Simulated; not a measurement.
**AlH4 (doublet): one geometry, many settings at distance Al1–H4 along a hydrogen transfer = 1.967 Å**

What do other methods and options give for AlH4 (doublet) at this geometry, and how long do they take?

The runs use an electronic-structure code, Gaussian basis; the settings change from run to run.

7 further runs of the same task are left out: 6 that didn't finish, 1 set aside as unsound or not needed.

## Step 1: What is computed

The geometry derives from fragments relaxed apart (PBE0/def2-TZVP) and kept rigid, so it is no stationary point. A hydrogen atom is moved between rigid fragments.

5 atoms, charge 0, spin multiplicity 2.

Atoms are counted from 1 here; the program's logs count them from 0.

Bond lengths: Al1–H2 1.586 Å, Al1–H3 1.586 Å, Al1–H4 1.967 Å. Angles: H2–Al1–H3 120.0°, H2–Al1–H4 120.0°, H3–Al1–H4 120.0°.

## Step 2: MRCISD+Q(relaxed)(7,5)/6-31G

in.yaml

```yaml
crystal:
  periodic: [false, false, false]
  atoms:
    - {symbol: Al, position_ang: [-0.109791, 0.000000, 0.000000]}
    - {symbol: H, position_ang: [-0.902715, 1.373384, 0.000000]}
    - {symbol: H, position_ang: [-0.902714, -1.373384, 0.000000]}
    - {symbol: H, position_ang: [1.857209, 0.000000, 0.000000]}
    - {symbol: H, position_ang: [2.887209, 0.000000, 0.000000]}
basis:
  gaussian: {orbitals: 6-31G}
magnetization: {spin_polarized: false, initial_magnetization: 1}
correlation: {method: fic_mrcisd_q_relaxed, electrons: valence, active_space: {window: {electrons: 7, orbitals: 5}}}
```

Launch:

```sh
> dft run in.yaml --threads 1 --pin off --events-out ev --progress --plain --max-ram 2393MiB
```

The program printed:

```text
Functional definition: HF
  name "HF"
  cite "Fock, Z. Phys. 61, 126 (1930) doi:10.1007/BF01340294"
  parent pbe
  exchange = exact_x
  correlation = 0
266 factors; integrals over basis functions are off by at most 6.4e-4 eV
mean field evaluation 1: about -6640.9186 eV, gradient 6.1e0 eV
mean field evaluation 2: about -6640.9212 eV, gradient 6.2e0 eV
mean field evaluation 4: about -6641.3512 eV, gradient 3.2e-1 eV
mean field evaluation 8: about -6641.3527 eV, gradient 1.5e-3 eV
mean field -6641.35269055 eV, -244.0652097070 hartree, gradient 4.4e-6 eV, S^2 0.750000; 0 other end points of the search recorded, 0 dependent functions left out
reference -6641.35269055 eV, -244.0652097070 hartree; 9, 8 occupied and 12, 13 virtual orbitals, 266 factors
state -6642.11652271 eV, -244.0932800213 hartree
contracted CI cycle   1: correlation -0.00000000 eV, -0.0000000000 hartree, residual 7.50e0 eV
contracted CI cycle   2: correlation -1.25395086 eV, -0.0460818440 hartree, residual 1.83e0 eV
contracted CI cycle   3: correlation -1.33246132 eV, -0.0489670503 hartree, residual 7.41e-1 eV
contracted CI cycle   4: correlation -1.34581523 eV, -0.0494577975 hartree, residual 2.81e-1 eV
contracted CI cycle   5: correlation -1.34783412 eV, -0.0495319902 hartree, residual 8.60e-2 eV
contracted CI cycle   6: correlation -1.34801111 eV, -0.0495384947 hartree, residual 3.57e-2 eV
contracted CI cycle   7: correlation -1.34804765 eV, -0.0495398373 hartree, residual 1.41e-2 eV
contracted CI cycle   8: correlation -1.34805360 eV, -0.0495400562 hartree, residual 5.29e-3 eV
contracted CI cycle   9: correlation -1.34805426 eV, -0.0495400804 hartree, residual 2.13e-3 eV
contracted CI cycle  10: correlation -1.34805438 eV, -0.0495400848 hartree, residual 9.20e-4 eV
state -6642.11652271 eV, -244.0932800213 hartree; corrected -6643.52044627 eV, -244.1448732606 hartree
Total energy: -6643.52044627 eV, -244.1448732606 hartree
```

It took 0.45 s on 1 thread of Arm Neoverse V2, shared host.

From the report: 28 determinants; active occupations 2.00, 2.00, 1.95, 1.00, 0.04.

## Step 3: CISD/6-31G

in.yaml: that of step 2 with these lines changed.

```diff
@@ -11,2 +11,3 @@
 magnetization: {spin_polarized: false, initial_magnetization: 1}
-correlation: {method: fic_mrcisd_q_relaxed, electrons: valence, active_space: {window: {electrons: 7, orbitals: 5}}}
+correlation: {active_space: {ras: {orbitals: [3, 1, 12], electrons: 7, max_holes: 2, max_particles: 2}, fixed_orbitals: true}}
+output: {forces: true}
```

Launched as before.

The program printed:

```text
Functional definition: HF
  name "HF"
  cite "Fock, Z. Phys. 61, 126 (1930) doi:10.1007/BF01340294"
  parent pbe
  exchange = exact_x
  correlation = 0
266 factors; integrals over basis functions are off by at most 6.4e-4 eV
mean field evaluation 1: about -6640.9186 eV, gradient 6.1e0 eV
mean field evaluation 2: about -6640.9212 eV, gradient 6.2e0 eV
mean field evaluation 4: about -6641.3512 eV, gradient 3.2e-1 eV
mean field evaluation 8: about -6641.3527 eV, gradient 1.5e-3 eV
mean field -6641.35269055 eV, -244.0652097070 hartree, gradient 4.4e-6 eV, S^2 0.750000; 0 other end points of the search recorded, 0 dependent functions left out
reference -6641.35269055 eV, -244.0652097070 hartree; 9, 8 occupied and 12, 13 virtual orbitals, 266 factors
state -6643.40536905 eV, -244.1406442506 hartree
the calculation of the forces begins
Total energy: -6643.40536905 eV, -244.1406442506 hartree
Atom 0 at    -0.109791     0.000000     0.000000 Å, force     0.309064     0.000000    -0.000000 eV/Å
Atom 1 at    -0.902715     1.373384     0.000000 Å, force    -0.346810     0.510576     0.000000 eV/Å
Atom 2 at    -0.902714    -1.373384     0.000000 Å, force    -0.346810    -0.510576     0.000000 eV/Å
Atom 3 at     1.857209     0.000000     0.000000 Å, force     2.187747     0.000000     0.000000 eV/Å
Atom 4 at     2.887209     0.000000     0.000000 Å, force    -1.803192    -0.000000     0.000000 eV/Å
Dipole moment:    -0.034226    -0.000000     0.000000 e Å
```

It took 0.42 s on 1 thread of Arm Neoverse V2, shared host.

From the report: 1,325 determinants.

## Step 4: CCSD on UHF/6-31G

in.yaml: that of step 3 with these lines changed.

```diff
@@ -10,4 +10,4 @@
   gaussian: {orbitals: 6-31G}
-magnetization: {spin_polarized: false, initial_magnetization: 1}
-correlation: {active_space: {ras: {orbitals: [3, 1, 12], electrons: 7, max_holes: 2, max_particles: 2}, fixed_orbitals: true}}
-output: {forces: true}
+magnetization: {spin_polarized: true, initial_magnetization: 1}
+correlation: {method: ccsd, electrons: all}
+accuracy: high
```

The command is unchanged.

The program printed:

```text
Functional definition: HF
  name "HF"
  cite "Fock, Z. Phys. 61, 126 (1930) doi:10.1007/BF01340294"
  parent pbe
  exchange = exact_x
  correlation = 0
467 factors; integrals over basis functions are off by at most 4.5e-9 eV
mean field evaluation 1: about -6640.9210 eV, gradient 5.7e0 eV
mean field evaluation 2: about -6640.9242 eV, gradient 5.7e0 eV
mean field evaluation 4: about -6641.5333 eV, gradient 1.1e0 eV
mean field evaluation 8: about -6641.5761 eV, gradient 1.9e-3 eV
mean field evaluation 16: about -6641.5280 eV, gradient 1.1e0 eV
mean field evaluation 32: about -6639.8863 eV, gradient 4.9e-4 eV
mean field -6641.57614342 eV, -244.0734214488 hartree, gradient 1.1e-8 eV, S^2 0.794872; 1 other end points of the search recorded, 0 dependent functions left out
determinant -6641.57614342 eV, -244.0734214488 hartree, with singles and doubles -6643.56783331 eV, -244.1466147022 hartree
determinant -6639.88627590 eV, -244.0113199629 hartree, with singles and doubles -6642.27878256 eV, -244.0992429607 hartree
reference -6641.57614342 eV, -244.0734214488 hartree; 9, 8 occupied and 12, 13 virtual orbitals, 467 factors
second order -1.34949134 eV of doubles, -0.00000000 eV of singles
cycle   1  -1.99188625 eV  change   -2.0e-4 eV  update   5.9e-4
cycle   2  -1.99205176 eV  change   -1.7e-4 eV  update   4.0e-4
cycle   3  -1.99206423 eV  change   -1.2e-5 eV  update   1.2e-4
cycle   4  -1.99205193 eV  change    1.2e-5 eV  update   4.8e-5
cycle   5  -1.99208281 eV  change   -3.1e-5 eV  update   1.4e-5
cycle   6  -1.99211073 eV  change   -2.8e-5 eV  update   5.5e-6
cycle   7  -1.99211979 eV  change   -9.1e-6 eV  update   1.8e-6
cycle   8  -1.99211957 eV  change    2.2e-7 eV  update   5.6e-7
cycle   9  -1.99211941 eV  change    1.6e-7 eV  update   1.5e-7
cycle  10  -1.99211941 eV  change  -1.9e-10 eV  update   5.5e-8
cycle  11  -1.99211946 eV  change   -4.6e-8 eV  update   2.3e-8
cycle  12  -1.99211922 eV  change    2.3e-7 eV  update   6.3e-8
cycle  13  -1.99211912 eV  change    1.0e-7 eV  update   2.3e-8
cycle  14  -1.99211911 eV  change    1.1e-8 eV  update   7.1e-9
cycle  15  -1.99211910 eV  change    1.9e-9 eV  update   2.2e-9
cycle  16  -1.99211910 eV  change   4.4e-10 eV  update  8.4e-10
Total energy: -6643.56826253 eV, -244.1466304755 hartree
```

Run time: 0.66 s. Hardware: 1 thread of Arm Neoverse V2, shared host.

From the report: ⟨S²⟩ of the determinant 0.795 (pure doublet: 0.75); correlation -1.9921 eV; T1 0.013; largest double amplitude 0.05.

## Step 5: BCCD(T)/def2-mTZVP

in.yaml: that of step 4 with these lines changed.

```diff
@@ -9,5 +9,5 @@
 basis:
-  gaussian: {orbitals: 6-31G}
-magnetization: {spin_polarized: true, initial_magnetization: 1}
-correlation: {method: ccsd, electrons: all}
-accuracy: high
+  gaussian: {orbitals: def2-mTZVP}
+magnetization: {spin_polarized: false, initial_magnetization: 1}
+hamiltonian: {xc: {name: r2SCAN}}
+correlation: {method: bccd_t, electrons: outside_noble_gas}
```

Same command.

The program printed:

```text
Functional definition: r2SCAN
  name "r2SCAN"
  cite "Furness, Kaplan, Ning, Perdew & Sun, J. Phys. Chem. Lett. 11, 8208 (2020) doi:10.1021/acs.jpclett.0c02405"
  cite "Furness, Kaplan, Ning, Perdew & Sun, J. Phys. Chem. Lett. 11, 9248 (2020) doi:10.1021/acs.jpclett.0c03077"
  parent r2scan
  parameter k0 = 0.174
  parameter k1 = 0.065
  parameter a1 = 4.9479
  exchange = r2scan_x(k0 = k0, k1 = k1, a1 = a1)
  correlation = r2scan_c
340 factors; integrals over basis functions are off by at most 7.7e-4 eV
mean field evaluation 1: about -6657.1718 eV, gradient 1.2e1 eV
mean field evaluation 2: about -6657.1690 eV, gradient 1.2e1 eV
mean field evaluation 4: about -6657.7679 eV, gradient 1.8e0 eV
mean field evaluation 8: about -6657.7817 eV, gradient 6.5e-2 eV
mean field evaluation 16: about -6657.7817 eV, gradient 2.0e-5 eV
mean field evaluation 32: about -6657.7748 eV, gradient 3.0e-1 eV
mean field -6657.78170056 eV, -244.6689646892 hartree, gradient 1.3e-6 eV, S^2 0.750000; 4 other end points of the search recorded, 0 dependent functions left out
5 core orbitals not correlated: weight in the atoms' cores, before any rotation towards them, 1.000 or more for the frozen orbitals, at most 0.000 for the correlated occupied ones
reference -6642.24785799 eV, -244.0981065040 hartree; 4, 3 occupied and 25, 26 virtual orbitals, 340 factors
second order -1.76367126 eV of doubles, -0.19189101 eV of singles
cycle   1  -2.36394737 eV  change   -4.1e-1 eV  update   5.8e-2
cycle   2  -2.56072066 eV  change   -2.0e-1 eV  update   2.3e-2
cycle   3  -2.57070626 eV  change   -1.0e-2 eV  update   5.8e-3
cycle   4  -2.57197915 eV  change   -1.3e-3 eV  update   2.1e-3
cycle   5  -2.57214825 eV  change   -1.7e-4 eV  update   7.5e-4
cycle   6  -2.57227020 eV  change   -1.2e-4 eV  update   2.7e-4
cycle   7  -2.57243347 eV  change   -1.6e-4 eV  update   1.3e-4
cycle   8  -2.57251666 eV  change   -8.3e-5 eV  update   5.5e-5
cycle   9  -2.57251393 eV  change    2.7e-6 eV  update   2.1e-5
cycle  10  -2.57251511 eV  change   -1.2e-6 eV  update   8.4e-6
perturbative correction -0.03758301 eV, -0.0013811503 hartree
Total energy: -6644.85795612 eV, -244.1940258410 hartree
```

It took 4.8 s on 1 thread of Arm Neoverse V2, shared host.

From the report: correlation -2.6101 eV; largest double amplitude 0.04.

## Step 6: All runs side by side

| level | correlated | functions | energy (eV) | time |
| --- | --- | --- | --- | --- |
| MRCISD+Q(relaxed)(7,5)/6-31G | valence | 21 | -6643.5204 | 0.45 s |
| CISD/6-31G | valence | 21 | -6643.4054 | 0.42 s |
| CCSD on UHF/6-31G | all | 21 | -6643.5683 | 0.66 s |
| BCCD(T)/def2-mTZVP (on r2SCAN orbitals) | outside noble gas | 34 | -6644.8580 | 4.8 s |

## Step 7: Results

| quantity | value |
| --- | --- |
| runs | 4 |
| quickest | CISD/6-31G, 0.42 s |
| slowest | BCCD(T)/def2-mTZVP (on r2SCAN orbitals), 4.8 s |

In words: Total energies in different bases, with other cores or another treatment of relativity can't be set against each other. BCCD(T)/def2-mTZVP (on r2SCAN orbitals) took 12 times as long as CISD/6-31G; the jobs differ in more than the method.
